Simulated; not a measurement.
# CHSi (doublet): correlated methods under varied settings at distance Si1–H3 = 2.368 Å, part 2 of 2

Gaussian basis; the settings change from run to run.

## (6) CCSD(T) on UHF/6-31G*

The input, in.yaml:

```yaml
crystal:
  periodic: [false, false, false]
  atoms:
    - {symbol: Si, position_ang: [0.000000, 0.000000, -0.213910]}
    - {symbol: C, position_ang: [0.000000, 0.000000, -1.940180]}
    - {symbol: H, position_ang: [0.000000, 0.000000, 2.154090]}
basis:
  gaussian: {orbitals: "6-31G*", fitting: {mean_field: def2-universal-jkfit}}
magnetization: {spin_polarized: true, initial_magnetization: 1}
correlation: {method: ccsd_t, electrons: outside_noble_gas}
scf: {lower_state_search: off}
```

On the command line:

```bash
dft run in.yaml --threads 1 --pin off --events-out ev --progress --plain --max-ram 2393MiB
```

The log of the run:

```text
Functional definition: HF
  name "HF"
  cite "Fock, Z. Phys. 61, 126 (1930) doi:10.1007/BF01340294"
  parent pbe
  exchange = exact_x
  correlation = 0
these checks for a lower state are left out or cut short: stability, starts, cluster_reference, orbital_swaps, neighbouring_geometries, increment
221 factors; integrals over basis functions are off by at most 1.4e-1 eV
mean field evaluation 1: about -8897.3752 eV, gradient 1.1e1 eV
mean field evaluation 2: about -8897.2825 eV, gradient 1.1e1 eV
mean field evaluation 4: about -8898.2635 eV, gradient 1.1e0 eV
mean field evaluation 8: about -8898.2550 eV, gradient 4.3e-1 eV
mean field -8900.83355695 eV, -327.0996000162 hartree, gradient 1.7e-6 eV, S^2 2.281773; 0 other end points of the search recorded, 0 dependent functions left out
6 core orbitals not correlated: weight in the atoms' cores, before any rotation towards them, 1.000 or more for the frozen orbitals, at most 0.000 for the correlated occupied ones
reference -8900.83355695 eV, -327.0996000162 hartree; 5, 4 occupied and 25, 26 virtual orbitals, 221 factors
second order -3.44208907 eV of doubles, -0.00000000 eV of singles
cycle   1  -3.97348956 eV  change   -5.3e-1 eV  update   1.0e-1
cycle   2  -4.36857412 eV  change   -4.0e-1 eV  update   6.1e-2
cycle   3  -4.53894734 eV  change   -1.7e-1 eV  update   4.5e-2
cycle   4  -4.68288005 eV  change   -1.4e-1 eV  update   3.0e-2
cycle   5  -4.74485379 eV  change   -6.2e-2 eV  update   1.4e-2
cycle   6  -4.76556824 eV  change   -2.1e-2 eV  update   7.0e-3
cycle   7  -4.77327292 eV  change   -7.7e-3 eV  update   5.0e-3
cycle   8  -4.77982722 eV  change   -6.6e-3 eV  update   3.6e-3
cycle   9  -4.78269285 eV  change   -2.9e-3 eV  update   2.4e-3
cycle  10  -4.78477088 eV  change   -2.1e-3 eV  update   1.7e-3
cycle  11  -4.78733847 eV  change   -2.6e-3 eV  update   1.3e-3
cycle  12  -4.78716250 eV  change    1.8e-4 eV  update   7.6e-4
cycle  13  -4.78690950 eV  change    2.5e-4 eV  update   4.0e-4
cycle  14  -4.78688501 eV  change    2.4e-5 eV  update   2.5e-4
cycle  15  -4.78729089 eV  change   -4.1e-4 eV  update   1.6e-4
cycle  16  -4.78723617 eV  change    5.5e-5 eV  update   9.7e-5
cycle  17  -4.78712946 eV  change    1.1e-4 eV  update   5.9e-5
cycle  18  -4.78707207 eV  change    5.7e-5 eV  update   3.4e-5
cycle  19  -4.78710058 eV  change   -2.9e-5 eV  update   2.0e-5
cycle  20  -4.78712195 eV  change   -2.1e-5 eV  update   1.2e-5
cycle  21  -4.78713399 eV  change   -1.2e-5 eV  update   6.7e-6
cycle  22  -4.78713692 eV  change   -2.9e-6 eV  update   3.2e-6
perturbative correction -0.29826069 eV, -0.0109608781 hartree
Total energy: -8905.91895456 eV, -327.2864849313 hartree
Checks for a lower state left out: stability, starts, cluster_reference, orbital_swaps, neighbouring_geometries, increment
```

It took 0.6 s on 1 thread of Arm Neoverse V1, shared host.

From the report: ⟨S²⟩ of the determinant 2.282 (pure doublet: 0.75); correlation -5.0854 eV; T1 0.097; largest double amplitude 0.16. The determinant is far from a pure spin state, so its energy mixes those of several spin states (harmless only where they are near-degenerate, as at dissociation).

## (7) BCCD on UHF/6-31G

The input, in.yaml:

```yaml
crystal:
  periodic: [false, false, false]
  atoms:
    - {symbol: Si, position_ang: [0.000000, 0.000000, -0.213910]}
    - {symbol: C, position_ang: [0.000000, 0.000000, -1.940180]}
    - {symbol: H, position_ang: [0.000000, 0.000000, 2.154090]}
basis:
  gaussian: {orbitals: 6-31G}
magnetization: {spin_polarized: true, initial_magnetization: 1}
correlation: {method: bccd, electrons: all}
scf: {lower_state_search: full}
```

Same command.

The log of the run:

```text
Functional definition: HF
  name "HF"
  cite "Fock, Z. Phys. 61, 126 (1930) doi:10.1007/BF01340294"
  parent pbe
  exchange = exact_x
  correlation = 0
299 factors; integrals over basis functions are off by at most 1.2e-4 eV
mean field evaluation 1: about -8896.5178 eV, gradient 9.4e0 eV
mean field evaluation 2: about -8896.5199 eV, gradient 9.4e0 eV
mean field evaluation 4: about -8897.2355 eV, gradient 1.7e0 eV
mean field evaluation 8: about -8897.2719 eV, gradient 5.1e-1 eV
mean field evaluation 16: about -8899.9646 eV, gradient 1.4e-3 eV
mean field evaluation 32: about -8898.2872 eV, gradient 2.5e0 eV
mean field evaluation 64: about -8897.2675 eV, gradient 2.3e-4 eV
mean field evaluation 96: about -8898.5114 eV, gradient 1.1e-4 eV
mean field evaluation 128: about -8898.5112 eV, gradient 1.2e-1 eV
mean field evaluation 160: about -8864.3876 eV, gradient 8.0e1 eV
mean field evaluation 192: about -8897.4949 eV, gradient 3.0e-1 eV
mean field evaluation 224: about -8897.3495 eV, gradient 7.5e-1 eV
mean field evaluation 256: about -8898.0551 eV, gradient 9.4e-1 eV
mean field evaluation 288: about -8866.1435 eV, gradient 5.4e1 eV
mean field evaluation 320: about -8897.3760 eV, gradient 6.7e0 eV
mean field evaluation 352: about -8898.4816 eV, gradient 3.8e-1 eV
mean field evaluation 384: about -8898.7731 eV, gradient 2.7e-4 eV
mean field evaluation 416: about -8898.4730 eV, gradient 3.0e0 eV
mean field evaluation 448: about -8899.0461 eV, gradient 6.2e-1 eV
mean field evaluation 480: about -8898.5175 eV, gradient 8.2e-1 eV
mean field evaluation 512: about -8898.7731 eV, gradient 2.3e-4 eV
mean field evaluation 544: about -8898.9157 eV, gradient 7.6e-1 eV
mean field evaluation 576: about -8899.0372 eV, gradient 5.4e-1 eV
mean field evaluation 608: about -8898.7686 eV, gradient 2.7e-2 eV
mean field -8899.96456400 eV, -327.0676651142 hartree, gradient 4.7e-6 eV, S^2 2.285134; 29 other end points of the search recorded, 0 dependent functions left out
determinant -8899.96456400 eV, -327.0676651142 hartree, with singles and doubles -8903.17531245 eV, -327.1856579434 hartree
determinant -8899.50119661 eV, -327.0506366767 hartree, with singles and doubles -8902.58648350 eV, -327.1640188786 hartree
determinant -8899.02893999 eV, -327.0332815663 hartree, with singles and doubles -8902.81065480 eV, -327.1722570219 hartree
determinant -8898.88435469 eV, -327.0279681545 hartree, with singles and doubles -8902.76691588 eV, -327.1706496466 hartree
determinant -8898.77309770 eV, -327.0238795353 hartree, with singles and doubles -8902.79168342 eV, -327.1715598368 hartree
determinant -8898.70373659 eV, -327.0213305615 hartree, with singles and doubles -8901.81174592 eV, -327.1355477979 hartree
determinant -8898.51140831 eV, -327.0142626279 hartree, with singles and doubles -8901.76522753 eV, -327.1338382787 hartree
determinant -8897.45654843 eV, -326.9754972423 hartree, with singles and doubles -8901.13691121 eV, -327.1107480798 hartree
determinant -8897.38001187 eV, -326.9726845756 hartree, with singles and doubles -8901.13100471 eV, -327.1105310199 hartree
determinant -8899.96456400 eV, -327.0676651142 hartree, with singles and doubles -8903.23390164 eV, -327.1878110565 hartree
determinant -8899.02893999 eV, -327.0332815663 hartree, with singles and doubles -8902.93654319 eV, -327.1768833351 hartree
determinant -8898.88435469 eV, -327.0279681545 hartree, with singles and doubles -8902.92451102 eV, -327.1764411608 hartree
determinant -8898.77309770 eV, -327.0238795353 hartree, with singles and doubles -8902.90963854 eV, -327.1758946073 hartree
reference -8899.96456400 eV, -327.0676651142 hartree; 11, 10 occupied and 13, 14 virtual orbitals, 299 factors
second order -2.05269437 eV of doubles, -0.00000000 eV of singles
cycle   1  -3.29491748 eV  change   -2.6e-2 eV  update   8.8e-2
cycle   2  -3.28541090 eV  change    9.5e-3 eV  update   2.6e-2
cycle   3  -3.24099195 eV  change    4.4e-2 eV  update   1.9e-2
cycle   4  -3.22022746 eV  change    2.1e-2 eV  update   1.3e-2
cycle   5  -3.21510377 eV  change    5.1e-3 eV  update   8.4e-3
cycle   6  -3.21316630 eV  change    1.9e-3 eV  update   5.1e-3
cycle   7  -3.21475846 eV  change   -1.6e-3 eV  update   3.0e-3
cycle   8  -3.21596340 eV  change   -1.2e-3 eV  update   1.9e-3
cycle   9  -3.21667261 eV  change   -7.1e-4 eV  update   1.4e-3
cycle  10  -3.21738244 eV  change   -7.1e-4 eV  update   9.7e-4
cycle  11  -3.21754366 eV  change   -1.6e-4 eV  update   6.2e-4
cycle  12  -3.21761990 eV  change   -7.6e-5 eV  update   4.0e-4
cycle  13  -3.21777031 eV  change   -1.5e-4 eV  update   2.7e-4
cycle  14  -3.21791754 eV  change   -1.5e-4 eV  update   1.9e-4
cycle  15  -3.21802067 eV  change   -1.0e-4 eV  update   1.4e-4
cycle  16  -3.21811073 eV  change   -9.0e-5 eV  update   9.5e-5
cycle  17  -3.21816332 eV  change   -5.3e-5 eV  update   6.1e-5
cycle  18  -3.21819002 eV  change   -2.7e-5 eV  update   3.9e-5
cycle  19  -3.21817821 eV  change    1.2e-5 eV  update   2.6e-5
cycle  20  -3.21815812 eV  change    2.0e-5 eV  update   1.7e-5
cycle  21  -3.21813837 eV  change    2.0e-5 eV  update   9.9e-6
cycle  22  -3.21812904 eV  change    9.3e-6 eV  update   5.3e-6
WARN: the results are in doubt because among natural orbitals full CI differs from the method by -0.246 eV
Total energy: -8903.18269304 eV, -327.1859291751 hartree
In doubt: among natural orbitals full CI differs from the method by -0.246 eV
```

Wall time 6 s (1 thread of Arm Neoverse V1, shared host).

From the report: ⟨S²⟩ of the determinant 2.285 (pure doublet: 0.75); correlation -3.2181 eV; largest double amplitude 0.16. The determinant is far from a pure spin state, so its energy mixes those of several spin states (harmless only where they are near-degenerate, as at dissociation). Mind the lines of doubt at the end of the log.

## (8) MRCISD+Q(7,6)/6-31G

The input, in.yaml:

```yaml
crystal:
  periodic: [false, false, false]
  atoms:
    - {symbol: Si, position_ang: [0.000000, 0.000000, -0.213910]}
    - {symbol: C, position_ang: [0.000000, 0.000000, -1.940180]}
    - {symbol: H, position_ang: [0.000000, 0.000000, 2.154090]}
basis:
  gaussian: {orbitals: 6-31G}
magnetization: {spin_polarized: false, initial_magnetization: 1}
correlation: {method: fic_mrcisd_q, electrons: all, active_space: {window: {electrons: 7, orbitals: 6}}}
scf: {lower_state_search: light}
```

Same command.

The log of the run:

```text
Functional definition: HF
  name "HF"
  cite "Fock, Z. Phys. 61, 126 (1930) doi:10.1007/BF01340294"
  parent pbe
  exchange = exact_x
  correlation = 0
299 factors; integrals over basis functions are off by at most 1.2e-4 eV
mean field evaluation 1: about -8896.5487 eV, gradient 1.2e1 eV
mean field evaluation 2: about -8896.5506 eV, gradient 1.2e1 eV
mean field evaluation 4: about -8897.1862 eV, gradient 2.5e0 eV
mean field evaluation 8: about -8897.2533 eV, gradient 2.8e-1 eV
mean field evaluation 16: about -8891.1908 eV, gradient 5.0e0 eV
mean field evaluation 32: about -8894.8459 eV, gradient 8.2e0 eV
mean field evaluation 64: about -8897.2601 eV, gradient 6.6e-5 eV
mean field evaluation 96: about -8896.8757 eV, gradient 3.6e0 eV
mean field evaluation 128: about -8897.2616 eV, gradient 2.4e-1 eV
mean field evaluation 160: about -8894.8153 eV, gradient 9.6e0 eV
mean field -8897.26803771 eV, -326.9685696011 hartree, gradient 2.7e-6 eV, S^2 0.750000; 13 other end points of the search recorded, 0 dependent functions left out
reference -8897.26803771 eV, -326.9685696011 hartree; 11, 10 occupied and 13, 14 virtual orbitals, 299 factors
state -8900.75610481 eV, -327.0967537026 hartree
contracted CI cycle   1: correlation 0.00000000 eV, 0.0000000000 hartree, residual 1.19e1 eV
contracted CI cycle   2: correlation -2.35930411 eV, -0.0867028268 hartree, residual 2.61e0 eV
contracted CI cycle   3: correlation -2.51454521 eV, -0.0924078319 hartree, residual 8.01e-1 eV
contracted CI cycle   4: correlation -2.53240063 eV, -0.0930640067 hartree, residual 3.21e-1 eV
contracted CI cycle   5: correlation -2.53461299 eV, -0.0931453093 hartree, residual 1.22e-1 eV
contracted CI cycle   6: correlation -2.53491477 eV, -0.0931563996 hartree, residual 4.20e-2 eV
contracted CI cycle   7: correlation -2.53495068 eV, -0.0931577194 hartree, residual 1.45e-2 eV
contracted CI cycle   8: correlation -2.53495452 eV, -0.0931578605 hartree, residual 4.91e-3 eV
contracted CI cycle   9: correlation -2.53495501 eV, -0.0931578784 hartree, residual 1.76e-3 eV
contracted CI cycle  10: correlation -2.53495507 eV, -0.0931578806 hartree, residual 5.89e-4 eV
state -8900.75610481 eV, -327.0967537026 hartree; corrected -8903.50897215 eV, -327.1979197113 hartree
Total energy: -8903.50897215 eV, -327.1979197113 hartree
```

It took 1.8 s on 1 thread of Arm Neoverse V1, shared host.

From the report: 76 determinants; active occupations 1.97, 1.83, 1.48, 1.00, 0.53, 0.18.

## (9) CASSCF(3,4)/6-31G

in.yaml: that of step 8 with these lines changed.

```diff
@@ -9,3 +9,2 @@
 magnetization: {spin_polarized: false, initial_magnetization: 1}
-correlation: {method: fic_mrcisd_q, electrons: all, active_space: {window: {electrons: 7, orbitals: 6}}}
-scf: {lower_state_search: light}
+correlation: {active_space: {window: {electrons: 3, orbitals: 4}}}
```

Same command.

The log of the run:

```text
Functional definition: HF
  name "HF"
  cite "Fock, Z. Phys. 61, 126 (1930) doi:10.1007/BF01340294"
  parent pbe
  exchange = exact_x
  correlation = 0
299 factors; integrals over basis functions are off by at most 1.2e-4 eV
mean field evaluation 1: about -8896.5487 eV, gradient 1.2e1 eV
mean field evaluation 2: about -8896.5506 eV, gradient 1.2e1 eV
mean field evaluation 4: about -8897.1862 eV, gradient 2.5e0 eV
mean field evaluation 8: about -8897.2533 eV, gradient 2.8e-1 eV
mean field evaluation 16: about -8891.1908 eV, gradient 5.0e0 eV
mean field evaluation 32: about -8894.8459 eV, gradient 8.2e0 eV
mean field evaluation 64: about -8897.2601 eV, gradient 6.6e-5 eV
mean field evaluation 96: about -8896.8757 eV, gradient 3.6e0 eV
mean field evaluation 128: about -8897.2616 eV, gradient 2.4e-1 eV
mean field evaluation 160: about -8894.8153 eV, gradient 9.6e0 eV
mean field -8897.26803771 eV, -326.9685696011 hartree, gradient 2.7e-6 eV, S^2 0.750000; 13 other end points of the search recorded, 0 dependent functions left out
reference -8897.26803771 eV, -326.9685696011 hartree; 11, 10 occupied and 13, 14 virtual orbitals, 299 factors
state -8899.37149932 eV, -327.0458703892 hartree
1 active orbitals were swapped for others, from the solution at -8898.15310079 eV, -327.0010950694 hartree to that at -8899.37149932 eV, -327.0458703892 hartree; typed "places" are swapped only where nearly empty or full, and so, without "given_window_search", are "orbital_numbers", "shells" and a window whose orbitals a file names under [Active]
Total energy: -8899.37149932 eV, -327.0458703892 hartree
```

It took 1.5 s on 1 thread of Arm Neoverse V1, shared host.

From the report: 24 determinants; active occupations 1.48, 0.99, 0.52, 0.01.

## (10) CCSDT/cc-pVDZ

The input, in.yaml:

```yaml
crystal:
  periodic: [false, false, false]
  atoms:
    - {symbol: Si, position_ang: [0.000000, 0.000000, -0.213910]}
    - {symbol: C, position_ang: [0.000000, 0.000000, -1.940180]}
    - {symbol: H, position_ang: [0.000000, 0.000000, 2.154090]}
basis:
  gaussian: {orbitals: cc-pVDZ}
magnetization: {spin_polarized: true, initial_magnetization: 1}
hamiltonian: {xc: {name: PBE}, pseudopotentials: {relativity: scalar}}
correlation: {method: ccsdt, electrons: outside_noble_gas}
accuracy: high
```

The command is unchanged.

The log of the run:

```text
Functional definition: PBE
  name "PBE"
  cite "Perdew, Burke & Ernzerhof, Phys. Rev. Lett. 77, 3865 (1996) doi:10.1103/PhysRevLett.77.3865"
  parent pbe
  parameter kappa = 0.804
  parameter beta = 0.06672455060314922
  exchange = pbe_x(kappa = kappa, mu = beta*pi^2/3)
  correlation = pbe_c(beta = beta)
709 factors; integrals over basis functions are off by at most 3.5e-9 eV
mean field evaluation 1: about -8919.8596 eV, gradient 4.2e1 eV
mean field evaluation 2: about -8919.8569 eV, gradient 4.2e1 eV
mean field evaluation 4: about -8931.2547 eV, gradient 9.6e0 eV
mean field evaluation 8: about -8932.1848 eV, gradient 1.2e0 eV
mean field evaluation 16: about -8932.2252 eV, gradient 8.5e-3 eV
mean field evaluation 32: about -8932.2252 eV, gradient 2.1e-8 eV
mean field evaluation 64: about -8930.8894 eV, gradient 1.8e-8 eV
mean field evaluation 96: about -8931.2572 eV, gradient 8.2e-1 eV
mean field evaluation 128: about -8932.1349 eV, gradient 3.3e-1 eV
mean field evaluation 160: about -8932.2245 eV, gradient 1.2e-1 eV
mean field -8932.22522635 eV, -328.2532225885 hartree, gradient 2.1e-8 eV, S^2 1.086396; 11 other end points of the search recorded, 0 dependent functions left out
6 core orbitals not correlated: weight in the atoms' cores, before any rotation towards them, 1.000 or more for the frozen orbitals, at most 0.000 for the correlated occupied ones
reference -8914.36203993 eV, -327.5967625957 hartree; 5, 4 occupied and 26, 27 virtual orbitals, 709 factors
second order -6.57640870 eV of doubles, -0.56693029 eV of singles
cycle   1  -6.42010709 eV  change    3.9e-1 eV  update   1.6e-1
cycle   2  -7.06927966 eV  change   -6.5e-1 eV  update   1.1e-1
cycle   3  -7.54778892 eV  change   -4.8e-1 eV  update   4.1e-2
cycle   4  -7.58995829 eV  change   -4.2e-2 eV  update   2.3e-2
cycle   5  -7.57791523 eV  change    1.2e-2 eV  update   1.7e-2
cycle   6  -7.59123486 eV  change   -1.3e-2 eV  update   1.4e-2
cycle   7  -7.62644382 eV  change   -3.5e-2 eV  update   1.2e-2
cycle   8  -7.63546012 eV  change   -9.0e-3 eV  update   9.8e-3
cycle   9  -7.66017537 eV  change   -2.5e-2 eV  update   7.4e-3
cycle  10  -7.66462340 eV  change   -4.4e-3 eV  update   5.0e-3
cycle  11  -7.66968242 eV  change   -5.1e-3 eV  update   3.7e-3
cycle  12  -7.67387047 eV  change   -4.2e-3 eV  update   2.9e-3
cycle  13  -7.67545047 eV  change   -1.6e-3 eV  update   2.3e-3
cycle  14  -7.67774909 eV  change   -2.3e-3 eV  update   1.8e-3
cycle  15  -7.68035492 eV  change   -2.6e-3 eV  update   1.3e-3
cycle  16  -7.68147830 eV  change   -1.1e-3 eV  update   9.9e-4
cycle  17  -7.68119747 eV  change    2.8e-4 eV  update   6.8e-4
cycle  18  -7.68122846 eV  change   -3.1e-5 eV  update   4.9e-4
cycle  19  -7.68135199 eV  change   -1.2e-4 eV  update   3.2e-4
cycle  20  -7.68142082 eV  change   -6.9e-5 eV  update   2.4e-4
cycle  21  -7.68176493 eV  change   -3.4e-4 eV  update   1.6e-4
cycle  22  -7.68186618 eV  change   -1.0e-4 eV  update   1.1e-4
cycle  23  -7.68195971 eV  change   -9.4e-5 eV  update   8.3e-5
cycle  24  -7.68194690 eV  change    1.3e-5 eV  update   5.0e-5
cycle  25  -7.68200124 eV  change   -5.4e-5 eV  update   2.9e-5
cycle  26  -7.68198117 eV  change    2.0e-5 eV  update   2.1e-5
cycle  27  -7.68201950 eV  change   -3.8e-5 eV  update   1.4e-5
cycle  28  -7.68201161 eV  change    7.9e-6 eV  update   9.4e-6
cycle  29  -7.68200407 eV  change    7.5e-6 eV  update   6.8e-6
cycle  30  -7.68200183 eV  change    2.2e-6 eV  update   5.1e-6
cycle  31  -7.68200069 eV  change    1.1e-6 eV  update   4.0e-6
cycle  32  -7.68200686 eV  change   -6.2e-6 eV  update   2.8e-6
cycle  33  -7.68201233 eV  change   -5.5e-6 eV  update   1.9e-6
cycle  34  -7.68201682 eV  change   -4.5e-6 eV  update   1.4e-6
cycle  35  -7.68201716 eV  change   -3.5e-7 eV  update   9.4e-7
cycle  36  -7.68201953 eV  change   -2.4e-6 eV  update   6.3e-7
cycle  37  -7.68201924 eV  change    2.9e-7 eV  update   4.2e-7
cycle  38  -7.68201989 eV  change   -6.5e-7 eV  update   2.6e-7
cycle  39  -7.68201996 eV  change   -7.1e-8 eV  update   2.0e-7
cycle  40  -7.68201984 eV  change    1.3e-7 eV  update   1.4e-7
cycle  41  -7.68202010 eV  change   -2.6e-7 eV  update   1.3e-7
cycle  42  -7.68202013 eV  change   -3.2e-8 eV  update   9.1e-8
cycle  43  -7.68202014 eV  change   -8.9e-9 eV  update   6.9e-8
cycle  44  -7.68202019 eV  change   -5.9e-8 eV  update   5.1e-8
cycle  45  -7.68202021 eV  change   -1.0e-8 eV  update   2.9e-8
cycle  46  -7.68202021 eV  change   -4.1e-9 eV  update   1.9e-8
cycle  47  -7.68202022 eV  change   -1.3e-8 eV  update   9.2e-9
cycle  48  -7.68202023 eV  change   -6.0e-9 eV  update   6.3e-9
cycle  49  -7.68202024 eV  change   -6.7e-9 eV  update   4.4e-9
cycle  50  -7.68202024 eV  change   1.9e-10 eV  update   3.6e-9
cycle  51  -7.68202023 eV  change   7.5e-10 eV  update   2.9e-9
cycle  52  -7.68202023 eV  change    6.1e-9 eV  update   2.4e-9
cycle  53  -7.68202023 eV  change    2.4e-9 eV  update   1.7e-9
cycle  54  -7.68202022 eV  change    4.4e-9 eV  update   1.1e-9
cycle  55  -7.68202022 eV  change  -4.2e-11 eV  update  7.7e-10
WARN: these amplitudes may be one of several solutions (largest doubles amplitude 0.33, level shift 0.94 eV)
Total energy: -8922.04406015 eV, -327.8790716318 hartree
Relativity: scalar
```

It took 22 s on 1 thread of Arm Neoverse V1, shared host.

From the report: ⟨S²⟩ of the determinant 1.086 (pure doublet: 0.75); correlation -7.6820 eV; T1 0.020; largest double amplitude 0.33. The orbitals are Kohn-Sham ones, so correlation energy and T1 don't compare with those on Hartree-Fock orbitals. The report flags that the cluster equations may have other roots.

## (11) The runs in one table

Where basis and cores are those of an earlier FCI/6-31G run (-8903.5311 eV), and the state is the same kind, the miss against it is given. † marks a result that the program doubts.

```csv
level,correlated,functions,energy (eV),from FCI (meV),time
BCCD(T) on ROHF/6-31G †,outside noble gas,24,-8901.6870,1844.1,1.1 s
"MRCISD+Q(3,2)/6-31G †",outside noble gas,24,-8903.4391,92.0,2.2 s
CCSDT on ROHF/6-31G †,valence,24,-8903.4426,88.5,4.5 s
"CASSCF(5,7)/6-31G (lowest root of an average)",,24,-8901.0207,,2.4 s
CCSD(T) on UHF/6-31G*,outside noble gas,36,-8905.9190,,0.6 s
BCCD on UHF/6-31G †,all,24,-8903.1827,,6 s
"MRCISD+Q(7,6)/6-31G",all,24,-8903.5090,,1.8 s
"CASSCF(3,4)/6-31G",,24,-8899.3715,4159.6,1.5 s
"CCSDT/cc-pVDZ (on PBE orbitals, relativity set) †",outside noble gas,37,-8922.0441,,22 s
```

## (12) Summary of results

This closing draws on all 2 parts.

| quantity | value |
| --- | --- |
| runs | 9 |
| quickest | CCSD(T) on UHF/6-31G*, 0.6 s |
| slowest | CCSDT/cc-pVDZ (on PBE orbitals, relativity set) †, 22 s |

Total energies in different bases, with other cores or another treatment of relativity can't be set against each other. CCSDT/cc-pVDZ (on PBE orbitals, relativity set) † took 37 times as long as CCSD(T) on UHF/6-31G*; the jobs differ in more than the method. Among the correlated runs with a miss given, it spans +88 to +1844 meV. Hartree-Fock, CASSCF and CASCI lack dynamic correlation by design.
